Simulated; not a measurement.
# C₄H₄: single points with varied inputs, part 2 of 2

Gaussian basis; the settings change from run to run.

### Step 7. r2SCAN50/6-31G*

This run has multiplicity 3, high accuracy.

Input file in.yaml:

```yaml
crystal:
  periodic: [false, false, false]
  atoms:
    - {symbol: C, position_ang: [-1.076386, 1.576261, -0.899896]}
    - {symbol: C, position_ang: [-0.331549, 0.830154, -0.320368]}
    - {symbol: C, position_ang: [0.567331, -0.018484, 0.374039]}
    - {symbol: C, position_ang: [0.457278, -1.344944, 0.423916]}
    - {symbol: H, position_ang: [-1.740220, 2.229112, -1.415248]}
    - {symbol: H, position_ang: [1.387942, 0.475172, 0.888325]}
    - {symbol: H, position_ang: [1.177336, -1.939587, 0.972100]}
    - {symbol: H, position_ang: [-0.349534, -1.864884, -0.078468]}
basis:
  gaussian: {orbitals: "6-31G*"}
magnetization: {spin_polarized: true, initial_magnetization: 2}
hamiltonian: {xc: {name: r2SCAN50}}
accuracy: high
output: {forces: true}
```

Run with:

```sh
> dft run in.yaml --threads 4 --pin off --events-out ev --progress --plain --max-ram 10444MiB
```

The log of the run, cut to the lines that bear on the results:

```text
Functional definition: r2SCAN50
  name "r2SCAN50"
  cite "Bursch, Neugebauer, Ehlert & Grimme, J. Chem. Phys. 156, 134105 (2022) doi:10.1063/5.0086040"
  cite "Furness, Kaplan, Ning, Perdew & Sun, J. Phys. Chem. Lett. 11, 8208 (2020) doi:10.1021/acs.jpclett.0c02405"
  cite "Furness, Kaplan, Ning, Perdew & Sun, J. Phys. Chem. Lett. 11, 9248 (2020) doi:10.1021/acs.jpclett.0c03077"
  parent r2scan
[...]
1490 factors; integrals over basis functions are off by at most 3.0e-9 eV
[...]
mean field -4203.49670195 eV, -154.4756545644 hartree, gradient 5.9e-8 eV, S^2 2.055065; 0 other end points of the search recorded, 0 dependent functions left out
[...]
reference -4203.49670250 eV, -154.4756545844 hartree; 15, 13 occupied and 53, 55 virtual orbitals, 1490 factors
Total energy: -4203.49670250 eV, -154.4756545844 hartree
Atom 0 at    -1.076386     1.576261    -0.899896 Å, force    -1.650139     1.539389    -1.273088 eV/Å
Atom 1 at    -0.331549     0.830154    -0.320368 Å, force     3.463486    -3.095033     2.659039 eV/Å
Atom 2 at     0.567331    -0.018484     0.374039 Å, force    -0.877399    10.510394    -1.590898 eV/Å
Atom 3 at     0.457278    -1.344944     0.423916 Å, force    -0.804363    -8.955366     0.294835 eV/Å
Atom 4 at    -1.740220     2.229112    -1.415248 Å, force     0.147162    -0.151324     0.114898 eV/Å
Atom 5 at     1.387942     0.475172     0.888325 Å, force    -0.292709    -0.018378    -0.198266 eV/Å
Atom 6 at     1.177336    -1.939587     0.972100 Å, force    -0.276358     0.092032    -0.197565 eV/Å
Atom 7 at    -0.349534    -1.864884    -0.078468 Å, force     0.290320     0.078287     0.191045 eV/Å
Dipole moment:     0.008264    -0.005935     0.006190 e Å
```

Run time: 4 s. Hardware: 4 threads of Arm Neoverse V2, shared host; peak memory 0.37 GiB.

Largest force 10.666 eV/Å, dipole 0.06 D, ⟨S²⟩ 2.055.

### Step 8. B97/def2-SVPD

in.yaml, as its differences from that of step 7:

```diff
@@ -12,6 +12,4 @@
 basis:
-  gaussian: {orbitals: "6-31G*"}
-magnetization: {spin_polarized: true, initial_magnetization: 2}
-hamiltonian: {xc: {name: r2SCAN50}}
-accuracy: high
+  gaussian: {orbitals: def2-SVPD}
+hamiltonian: {xc: {name: B97}}
 output: {forces: true}
```

Launched as before.

The log of the run, cut to the lines that bear on the results:

```text
Functional definition: B97
  name "B97"
  cite "Becke, J. Chem. Phys. 107, 8554 (1997) doi:10.1063/1.475007"
[...]
      + integral(e_c_pw_opposite_spin*poly(b97_u_opposite, cos0, cos1, cos2))
932 factors; their error is unknown
[...]
mean field -4206.14021000 eV, -154.5728016931 hartree, gradient 4.0e-5 eV, S^2 0.000000; 0 other end points of the search recorded, 0 dependent functions left out
[...]
reference -4206.14023378 eV, -154.5728025671 hartree; 14, 14 occupied and 98, 98 virtual orbitals, 932 factors
Total energy: -4206.14023378 eV, -154.5728025671 hartree
Atom 0 at    -1.076386     1.576261    -0.899896 Å, force    -0.730305     0.741544    -0.569078 eV/Å
Atom 1 at    -0.331549     0.830154    -0.320368 Å, force     0.632322    -0.596927     0.488430 eV/Å
Atom 2 at     0.567331    -0.018484     0.374039 Å, force     0.101060     0.406718     0.030721 eV/Å
Atom 3 at     0.457278    -1.344944     0.423916 Å, force    -0.016336    -0.550696     0.040746 eV/Å
Atom 4 at    -1.740220     2.229112    -1.415248 Å, force    -0.233483     0.224737    -0.180779 eV/Å
Atom 5 at     1.387942     0.475172     0.888325 Å, force     0.264115     0.148092     0.166564 eV/Å
Atom 6 at     1.177336    -1.939587     0.972100 Å, force     0.215175    -0.201977     0.166160 eV/Å
Atom 7 at    -0.349534    -1.864884    -0.078468 Å, force    -0.232547    -0.171491    -0.142762 eV/Å
Dipole moment:     0.038299    -0.065120     0.032299 e Å
```

It took 1.5 s on 4 threads of Arm Neoverse V2, shared host.

Largest force 1.186 eV/Å, dipole 0.39 D.

### Step 9. B3LYP/def2-TZVP

Options: coordinates scaled by 0.92, density fitting with def2-universal-jkfit, D3(BJ) dispersion.

Input file in.yaml:

```yaml
crystal:
  periodic: [false, false, false]
  atoms:
    - {symbol: C, position_ang: [-0.990275, 1.450160, -0.827905]}
    - {symbol: C, position_ang: [-0.305025, 0.763742, -0.294739]}
    - {symbol: C, position_ang: [0.521945, -0.017005, 0.344116]}
    - {symbol: C, position_ang: [0.420696, -1.237349, 0.390003]}
    - {symbol: H, position_ang: [-1.601003, 2.050783, -1.302028]}
    - {symbol: H, position_ang: [1.276907, 0.437158, 0.817259]}
    - {symbol: H, position_ang: [1.083149, -1.784420, 0.894332]}
    - {symbol: H, position_ang: [-0.321571, -1.715693, -0.072190]}
basis:
  gaussian: {orbitals: def2-TZVP, fitting: {mean_field: def2-universal-jkfit}}
hamiltonian: {xc: {name: B3LYP}, dispersion: d3bj}
output: {forces: true}
```

Launched as before.

The log of the run, cut to the lines that bear on the results:

```text
Functional definition: B3LYP
  name "B3LYP"
  cite "Stephens, Devlin, Chabalowski & Frisch, J. Phys. Chem. 98, 11623 (1994) doi:10.1021/j100096a001"
  cite "Becke, Phys. Rev. A 38, 3098 (1988) doi:10.1103/PhysRevA.38.3098"
  cite "Lee, Yang & Parr, Phys. Rev. B 37, 785 (1988) doi:10.1103/PhysRevB.37.785"
  cite "Vosko, Wilk & Nusair, Can. J. Phys. 58, 1200 (1980) doi:10.1139/p80-159"
[...]
372 factors; integrals over basis functions are off by at most 2.7e-1 eV
[...]
mean field -4210.29682402 eV, -154.7255544410 hartree, gradient 3.2e-5 eV, S^2 0.000000; 0 other end points of the search recorded, 0 dependent functions left out
[...]
reference -4210.29705590 eV, -154.7255629626 hartree; 14, 14 occupied and 134, 134 virtual orbitals, 372 factors
Total energy: -4210.53757737 eV, -154.7344019635 hartree
Atom 0 at    -0.990275     1.450160    -0.827905 Å, force    -5.780831     5.784170    -4.497100 eV/Å
Atom 1 at    -0.305025     0.763742    -0.294739 Å, force     4.163107    -4.035543     3.226651 eV/Å
Atom 2 at     0.521945    -0.017005     0.344116 Å, force     1.724378     3.228938     0.874213 eV/Å
Atom 3 at     0.420696    -1.237349     0.390003 Å, force    -0.165096    -4.971614     0.356061 eV/Å
Atom 4 at    -1.601003     2.050783    -1.302028 Å, force    -2.587619     2.550001    -2.009317 eV/Å
Atom 5 at     1.276907     0.437158     0.817259 Å, force     2.988332     1.747099     1.877621 eV/Å
Atom 6 at     1.083149    -1.784420     0.894332 Å, force     2.512892    -2.308820     1.935170 eV/Å
Atom 7 at    -0.321571    -1.715693    -0.072190 Å, force    -2.855163    -1.994231    -1.763299 eV/Å
Dipole moment:     0.049173    -0.055547     0.038831 e Å
```

It took 0.7 s on 4 threads of Arm Neoverse V2, shared host.

Largest force 9.333 eV/Å, dipole 0.40 D.

### Step 10. r2SCAN/def2-TZVPD

This run has density fitting with def2-universal-jkfit, finite nuclei.

Input file in.yaml:

```yaml
crystal:
  periodic: [false, false, false]
  atoms:
    - {symbol: C, position_ang: [-1.076386, 1.576261, -0.899896]}
    - {symbol: C, position_ang: [-0.331549, 0.830154, -0.320368]}
    - {symbol: C, position_ang: [0.567331, -0.018484, 0.374039]}
    - {symbol: C, position_ang: [0.457278, -1.344944, 0.423916]}
    - {symbol: H, position_ang: [-1.740220, 2.229112, -1.415248]}
    - {symbol: H, position_ang: [1.387942, 0.475172, 0.888325]}
    - {symbol: H, position_ang: [1.177336, -1.939587, 0.972100]}
    - {symbol: H, position_ang: [-0.349534, -1.864884, -0.078468]}
basis:
  gaussian: {orbitals: def2-TZVPD, fitting: {mean_field: def2-universal-jkfit}, nuclear_model: gaussian}
hamiltonian: {xc: {name: r2SCAN}}
```

Launched as before.

The log of the run:

```text
Functional definition: r2SCAN
  name "r2SCAN"
  cite "Furness, Kaplan, Ning, Perdew & Sun, J. Phys. Chem. Lett. 11, 8208 (2020) doi:10.1021/acs.jpclett.0c02405"
  cite "Furness, Kaplan, Ning, Perdew & Sun, J. Phys. Chem. Lett. 11, 9248 (2020) doi:10.1021/acs.jpclett.0c03077"
  parent r2scan
  parameter k0 = 0.174
  parameter k1 = 0.065
  parameter a1 = 4.9479
  exchange = r2scan_x(k0 = k0, k1 = k1, a1 = a1)
  correlation = r2scan_c
372 factors; integrals over basis functions are off by at most 3.2e-1 eV
mean field evaluation 1: about -4200.8179 eV, gradient 5.9e1 eV
mean field evaluation 2: about -4197.4331 eV, gradient 6.8e1 eV
mean field evaluation 4: about -4209.2695 eV, gradient 7.1e0 eV
mean field evaluation 8: about -4209.3981 eV, gradient 2.6e-1 eV
mean field evaluation 16: about -4209.3982 eV, gradient 2.0e-5 eV
mean field -4209.39824442 eV, -154.6925322500 hartree, gradient 2.0e-5 eV, S^2 0.000000; 0 other end points of the search recorded, 0 dependent functions left out
reference -4209.39825599 eV, -154.6925326750 hartree; 14, 14 occupied and 170, 170 virtual orbitals, 372 factors
Total energy: -4209.39825599 eV, -154.6925326750 hartree
```

Run time: 1.4 s. Hardware: 4 threads of Arm Neoverse V2, shared host.

### Step 11. All runs side by side

```csv
level,charge,multiplicity,geometry,functions,energy (eV),time
PBE0-DH/6-31G*,0,1,relaxed,68,-4204.690,1.1 s
PBE-QIDH/aug-cc-pVDZ,0,3,scaled,128,-4194.139,48 s
SVWN5/ANO-RCC-VTZP,0,1,relaxed,176,-4174.431,0.95 s
revPBE/pcseg-2,-1,2,relaxed,176,-4210.437,4.9 s
B2PLYP/def2-mTZVPP,0,1,"shaken, point charge",96,-4200.048,1.6 s
r2SCAN50/6-31G*,0,3,relaxed,68,-4203.497,4 s
B97/def2-SVPD,0,1,relaxed,112,-4206.140,1.5 s
B3LYP/def2-TZVP,0,1,scaled,148,-4210.538,0.7 s
r2SCAN/def2-TZVPD,0,1,relaxed,184,-4209.398,1.4 s
```

### Step 12. Summary of results

The summary covers parts 1 to 2.

| quantity | value |
| --- | --- |
| runs | 9 |
| quickest | B3LYP/def2-TZVP, 0.7 s |
| slowest | PBE-QIDH/aug-cc-pVDZ, 48 s |
| spread of total energies, same state and geometry | 35.0 eV |
| dipole, same state and geometry | 0.36 to 0.39 D |

**Reading.** PBE-QIDH/aug-cc-pVDZ took 68 times as long as B3LYP/def2-TZVP. The jobs differ in tasks and options as well as level. The totals spread over 35 eV; they can't be compared across methods or bases. At the PBE0-D4/def2-TZVP geometry and in the same state, runs without warnings or point charges leave forces up to 1.19 eV/Å (B97/def2-SVPD), against 9.3 eV/Å where the atoms were moved. At that geometry and state the dipole changes by 9 % between the lowest and highest value.
